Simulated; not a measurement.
Antifluorite Mg2Si was calculated with r²SCAN-D4 (PAW).

Run with plane-wave cutoff 500 eV, 12×12×12 k mesh, Fermi–Dirac smearing 0.05 eV, scalar-relativistic PAW data made under PBE.

Computed at the level's own relaxed cell.

Problem. What does this level give for the equilibrium volume per atom, lattice parameter a and band gap?

Solution. 
equilibrium volume per atom: 21.01 Å³/atom
lattice parameter a: 6.318 Å
band gap: 0.44 eV (on the SCF k mesh)

Measured, for comparison: band gap 0.77 eV (temperature not stated, not corrected to a static lattice, indirect, Γ–X; as tabulated in Ryu et al. (2019), arXiv:1905.06140). Computed (rounded) less measured: band gap -0.33 eV.

Static lattice: no zero-point or thermal effects.

The program is an electronic-structure code.
